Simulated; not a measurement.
**NH₃+ (doublet): one geometry, many settings at scale of all distances = 1.296**

Aim: run NH₃+ (doublet) at one geometry under a spread of methods and options, and see what each costs and gives.

The runs use an electronic-structure code, Gaussian basis; the settings change from run to run.

12 further runs of the same task are left out: 8 that didn't finish, 4 set aside as unsound or not needed.

### Step 1. What is computed

The geometry derives from a PBE0/def2-TZVP stationary point (not a proven minimum). All distances are scaled together.

4 atoms, charge 1, spin multiplicity 2.

Atoms are counted from 1 here; the program's logs count them from 0.

No contacts short enough for the rule that draws bonds.

Coordinates:

```xyz
4
charge 1, multiplicity 2
N     0.0000    0.0000    0.0000
H     1.3271    0.0178   -0.0001
H    -0.6790    1.1404   -0.0036
H    -0.6481   -1.1582    0.0037
```

### Step 2. MP2 on UHF/STO-3G

File in.yaml:

```yaml
crystal:
  periodic: [false, false, false]
  atoms:
    - {symbol: N, position_ang: [0.000000, 0.000000, 0.000000]}
    - {symbol: H, position_ang: [1.327131, 0.017827, -0.000091]}
    - {symbol: H, position_ang: [-0.679004, 1.140410, -0.003580]}
    - {symbol: H, position_ang: [-0.648127, -1.158237, 0.003670]}
basis:
  gaussian: {orbitals: STO-3G}
total_charge: 1
magnetization: {spin_polarized: true, initial_magnetization: 1}
correlation: {method: mp2, electrons: outside_noble_gas}
output: {forces: true}
```

Command:

```console
$ dft run in.yaml --threads 1 --pin off --events-out ev --progress --plain --max-ram 2393MiB
```

The log of the run:

```text
Functional definition: HF
  name "HF"
  cite "Fock, Z. Phys. 61, 126 (1930) doi:10.1007/BF01340294"
  parent pbe
  exchange = exact_x
  correlation = 0
100 factors; integrals over basis functions are off by at most 2.7e-6 eV
mean field evaluation 1: about -1497.7439 eV, gradient 1.1e1 eV
mean field evaluation 2: about -1497.7291 eV, gradient 1.1e1 eV
mean field evaluation 4: about -1498.7068 eV, gradient 1.2e0 eV
mean field evaluation 8: about -1498.7678 eV, gradient 2.6e-2 eV
mean field -1498.76777251 eV, -55.0786997384 hartree, gradient 2.0e-6 eV, S^2 0.818012; 0 other end points of the search recorded, 0 dependent functions left out
1 core orbitals not correlated: weight in the atoms' cores, before any rotation towards them, 1.000 or more for the frozen orbitals, at most 0.000 for the correlated occupied ones
reference -1498.76777251 eV, -55.0786997384 hartree; 4, 3 occupied and 3, 4 virtual orbitals, 100 factors
second order -1.65514035 eV of doubles, -0.00000000 eV of singles
the calculation of the forces begins
Total energy: -1500.42291286 eV, -55.1395250245 hartree
Atom 0 at     0.000000     0.000000     0.000000 Å, force    -0.000000    -0.000000     0.000000 eV/Å
Atom 1 at     1.327131     0.017827    -0.000091 Å, force    -6.126940    -0.082301     0.000419 eV/Å
Atom 2 at    -0.679004     1.140410    -0.003580 Å, force     3.134745    -5.264909     0.016526 eV/Å
Atom 3 at    -0.648127    -1.158237     0.003670 Å, force     2.992194     5.347210    -0.016945 eV/Å
Dipole moment:    -0.000000    -0.000000     0.000000 e Å
```

It took 0.09 s on 1 thread of Intel Xeon Platinum 8488C, shared host.

From the report: ⟨S²⟩ of the determinant 0.818 (pure doublet: 0.75).

### Step 3. HF/6-31G

Edit in.yaml of step 2 so:

```diff
@@ -8,6 +8,6 @@
 basis:
-  gaussian: {orbitals: STO-3G}
+  gaussian: {orbitals: 6-31G}
 total_charge: 1
-magnetization: {spin_polarized: true, initial_magnetization: 1}
-correlation: {method: mp2, electrons: outside_noble_gas}
-output: {forces: true}
+magnetization: {spin_polarized: false, initial_magnetization: 1}
+hamiltonian: {xc: hf}
+output: {forces: true, orbitals: {seedname: orbitals}}
```

Launched as before.

The log of the run:

```text
Functional definition: HF
  name "HF"
  cite "Fock, Z. Phys. 61, 126 (1930) doi:10.1007/BF01340294"
  parent pbe
  exchange = exact_x
  correlation = 0
228 factors; integrals over basis functions are off by at most 2.8e-4 eV
mean field evaluation 1: about -1513.7818 eV, gradient 3.1e1 eV
mean field evaluation 2: about -1513.7803 eV, gradient 3.1e1 eV
mean field evaluation 4: about -1516.0429 eV, gradient 1.3e0 eV
mean field evaluation 8: about -1516.0517 eV, gradient 2.2e-4 eV
mean field -1516.05170414 eV, -55.7138725102 hartree, gradient 9.8e-6 eV, S^2 0.750000; 0 other end points of the search recorded, 0 dependent functions left out
the calculation of the forces begins
reference -1516.05170414 eV, -55.7138725102 hartree; 5, 4 occupied and 10, 11 virtual orbitals, 228 factors
Total energy: -1516.05170414 eV, -55.7138725102 hartree
Atom 0 at     0.000000     0.000000     0.000000 Å, force     0.000000     0.000000    -0.000000 eV/Å
Atom 1 at     1.327131     0.017827    -0.000091 Å, force    -5.834718    -0.078375     0.000399 eV/Å
Atom 2 at    -0.679004     1.140410    -0.003580 Å, force     2.985235    -5.013801     0.015738 eV/Å
Atom 3 at    -0.648127    -1.158237     0.003670 Å, force     2.849483     5.092177    -0.016137 eV/Å
Dipole moment:    -0.000000    -0.000000     0.000000 e Å
```

Wall time 0.12 s (1 thread of Intel Xeon Platinum 8488C, shared host).

### Step 4. CASCI(5,8)/6-31G

Edit in.yaml of step 3 so:

```diff
@@ -11,3 +11,3 @@
 magnetization: {spin_polarized: false, initial_magnetization: 1}
-hamiltonian: {xc: hf}
-output: {forces: true, orbitals: {seedname: orbitals}}
+correlation: {active_space: {window: {electrons: 5, orbitals: 8}, fixed_orbitals: true}}
+accuracy: high
```

Launched as before.

The log of the run:

```text
Functional definition: HF
  name "HF"
  cite "Fock, Z. Phys. 61, 126 (1930) doi:10.1007/BF01340294"
  parent pbe
  exchange = exact_x
  correlation = 0
351 factors; integrals over basis functions are off by at most 4.5e-9 eV
mean field evaluation 1: about -1513.7818 eV, gradient 3.1e1 eV
mean field evaluation 2: about -1513.7803 eV, gradient 3.1e1 eV
mean field evaluation 4: about -1516.0429 eV, gradient 1.3e0 eV
mean field evaluation 8: about -1516.0517 eV, gradient 2.2e-4 eV
mean field -1516.05171518 eV, -55.7138729163 hartree, gradient 1.1e-8 eV, S^2 0.750000; 0 other end points of the search recorded, 0 dependent functions left out
reference -1516.05171518 eV, -55.7138729163 hartree; 5, 4 occupied and 10, 11 virtual orbitals, 351 factors
state -1517.19726790 eV, -55.7559712020 hartree
Total energy: -1517.19726790 eV, -55.7559712020 hartree
```

Run time: 0.15 s. Hardware: 1 thread of Intel Xeon Platinum 8488C, shared host.

From the report: 392 determinants; active occupations 1.97, 1.97, 1.00, 0.02, 0.02, 0.02, 0.00, 0.00.

### Step 5. CCSDT on ROHF/STO-3G

Edit in.yaml of step 4 so:

```diff
@@ -8,6 +8,7 @@
 basis:
-  gaussian: {orbitals: 6-31G}
+  gaussian: {orbitals: STO-3G}
 total_charge: 1
 magnetization: {spin_polarized: false, initial_magnetization: 1}
-correlation: {active_space: {window: {electrons: 5, orbitals: 8}, fixed_orbitals: true}}
-accuracy: high
+correlation: {method: ccsdt, electrons: all, diis_vectors: 2}
+scf: {lower_state_search: light}
+output: {forces: true}
```

The command is unchanged.

The log of the run:

```text
Functional definition: HF
  name "HF"
  cite "Fock, Z. Phys. 61, 126 (1930) doi:10.1007/BF01340294"
  parent pbe
  exchange = exact_x
  correlation = 0
108 factors; integrals over basis functions are off by at most 2.4e-8 eV
mean field evaluation 1: about -1497.6900 eV, gradient 1.6e1 eV
mean field evaluation 2: about -1497.6754 eV, gradient 1.6e1 eV
mean field evaluation 4: about -1498.5651 eV, gradient 5.7e-2 eV
mean field evaluation 8: about -1498.5635 eV, gradient 6.0e-5 eV
mean field -1498.56349605 eV, -55.0711927169 hartree, gradient 6.8e-7 eV, S^2 0.750000; 0 other end points of the search recorded, 0 dependent functions left out
mean field evaluation 16: about -1497.7439 eV, gradient 1.1e1 eV
reference -1498.56349605 eV, -55.0711927169 hartree; 5, 4 occupied and 3, 4 virtual orbitals, 108 factors
second order -1.76572757 eV of doubles, -0.05410475 eV of singles
cycle   1  -2.32070403 eV  change   -5.0e-1 eV  update   6.9e-2
cycle   2  -2.67709632 eV  change   -3.6e-1 eV  update   3.3e-2
cycle   3  -2.73015556 eV  change   -5.3e-2 eV  update   1.2e-2
cycle   4  -2.74479392 eV  change   -1.5e-2 eV  update   5.8e-3
cycle   5  -2.74582194 eV  change   -1.0e-3 eV  update   2.6e-3
cycle   6  -2.74814773 eV  change   -2.3e-3 eV  update   1.2e-3
cycle   7  -2.75006826 eV  change   -1.9e-3 eV  update   3.9e-4
cycle   8  -2.75123690 eV  change   -1.2e-3 eV  update   1.8e-4
cycle   9  -2.75164120 eV  change   -4.0e-4 eV  update   8.9e-5
cycle  10  -2.75175570 eV  change   -1.1e-4 eV  update   5.4e-5
cycle  11  -2.75176914 eV  change   -1.3e-5 eV  update   3.5e-5
cycle  12  -2.75179725 eV  change   -2.8e-5 eV  update   1.8e-5
cycle  13  -2.75182912 eV  change   -3.2e-5 eV  update   7.7e-6
cycle  14  -2.75184698 eV  change   -1.8e-5 eV  update   3.5e-6
cycle  15  -2.75185406 eV  change   -7.1e-6 eV  update   1.6e-6
cycle  16  -2.75185554 eV  change   -1.5e-6 eV  update   9.1e-7
cycle  17  -2.75185578 eV  change   -2.4e-7 eV  update   5.9e-7
cycle  18  -2.75185647 eV  change   -7.0e-7 eV  update   3.4e-7
cycle  19  -2.75185724 eV  change   -7.7e-7 eV  update   1.8e-7
cycle  20  -2.75185745 eV  change   -2.1e-7 eV  update   6.3e-8
the calculation of the forces begins
Total energy: -1501.31535349 eV, -55.1723216128 hartree
Atom 0 at     0.000000     0.000000     0.000000 Å, force    -0.000000     0.000000     0.000000 eV/Å
Atom 1 at     1.327131     0.017827    -0.000091 Å, force    -5.479796    -0.073608     0.000374 eV/Å
Atom 2 at    -0.679004     1.140410    -0.003580 Å, force     2.803645    -4.708816     0.014781 eV/Å
Atom 3 at    -0.648127    -1.158237     0.003670 Å, force     2.676151     4.782424    -0.015155 eV/Å
Dipole moment:    -0.000000     0.000000    -0.000000 e Å
```

It took 0.48 s on 1 thread of Intel Xeon Platinum 8488C, shared host.

From the report: correlation -2.7519 eV; T1 0.023; largest double amplitude 0.11.

### Step 6. CCSDT(Q) on UHF/6-31G

File in.yaml:

```yaml
crystal:
  periodic: [false, false, false]
  atoms:
    - {symbol: N, position_ang: [0.000000, 0.000000, 0.000000]}
    - {symbol: H, position_ang: [1.327131, 0.017827, -0.000091]}
    - {symbol: H, position_ang: [-0.679004, 1.140410, -0.003580]}
    - {symbol: H, position_ang: [-0.648127, -1.158237, 0.003670]}
basis:
  gaussian: {orbitals: 6-31G}
total_charge: 1
magnetization: {spin_polarized: true, initial_magnetization: 1}
hamiltonian: {pseudopotentials: {relativity: scalar}}
correlation: {method: ccsdt_q, electrons: outside_noble_gas}
output: {forces: true}
```

Same command.

The log of the run:

```text
Functional definition: HF
  name "HF"
  cite "Fock, Z. Phys. 61, 126 (1930) doi:10.1007/BF01340294"
  parent pbe
  exchange = exact_x
  correlation = 0
345 factors; integrals over basis functions are off by at most 2.0e-8 eV
mean field evaluation 1: about -1514.5175 eV, gradient 2.2e1 eV
mean field evaluation 2: about -1514.5163 eV, gradient 2.2e1 eV
mean field evaluation 4: about -1516.8941 eV, gradient 1.4e0 eV
mean field evaluation 8: about -1516.9549 eV, gradient 1.5e-1 eV
mean field evaluation 16: about -1516.9262 eV, gradient 8.3e-1 eV
mean field -1516.95577253 eV, -55.7470964108 hartree, gradient 2.6e-6 eV, S^2 0.806585; 0 other end points of the search recorded, 0 dependent functions left out
1 core orbitals not correlated: weight in the atoms' cores, before any rotation towards them, 1.000 or more for the frozen orbitals, at most 0.000 for the correlated occupied ones
reference -1516.95577253 eV, -55.7470964108 hartree; 4, 3 occupied and 10, 11 virtual orbitals, 345 factors
second order -2.89057295 eV of doubles, -0.00000000 eV of singles
cycle   1  -3.18408341 eV  change   -2.9e-1 eV  update   6.0e-2
cycle   2  -3.50498616 eV  change   -3.2e-1 eV  update   3.2e-2
cycle   3  -3.55563928 eV  change   -5.1e-2 eV  update   1.4e-2
cycle   4  -3.57436606 eV  change   -1.9e-2 eV  update   7.9e-3
cycle   5  -3.58346491 eV  change   -9.1e-3 eV  update   2.9e-3
cycle   6  -3.58504443 eV  change   -1.6e-3 eV  update   1.3e-3
cycle   7  -3.58573929 eV  change   -6.9e-4 eV  update   5.3e-4
cycle   8  -3.58589688 eV  change   -1.6e-4 eV  update   1.2e-4
cycle   9  -3.58589440 eV  change    2.5e-6 eV  update   3.4e-5
cycle  10  -3.58591596 eV  change   -2.2e-5 eV  update   1.6e-5
cycle  11  -3.58591862 eV  change   -2.7e-6 eV  update   7.5e-6
cycle  12  -3.58591810 eV  change    5.2e-7 eV  update   3.1e-6
cycle  13  -3.58591619 eV  change    1.9e-6 eV  update   1.2e-6
cycle  14  -3.58591598 eV  change    2.0e-7 eV  update   2.8e-7
perturbative correction -0.01073909 eV, -0.0003946544 hartree
the calculation of the forces begins
Total energy: -1520.55242761 eV, -55.8792710471 hartree
Relativity: scalar
Atom 0 at     0.000000     0.000000     0.000000 Å, force    -0.000001     0.000000     0.000000 eV/Å
Atom 1 at     1.327131     0.017827    -0.000091 Å, force    -4.903067    -0.065861     0.000335 eV/Å
Atom 2 at    -0.679004     1.140410    -0.003580 Å, force     2.508572    -4.213230     0.013225 eV/Å
Atom 3 at    -0.648127    -1.158237     0.003670 Å, force     2.394496     4.279091    -0.013560 eV/Å
Dipole moment:    -0.000000    -0.000000     0.000000 e Å
```

Run time: 4.9 s. Hardware: 1 thread of Intel Xeon Platinum 8488C, shared host.

From the report: ⟨S²⟩ of the determinant 0.807 (pure doublet: 0.75); correlation -3.5967 eV; T1 0.022; largest double amplitude 0.08.

(Part 1 of 2 ends here.)
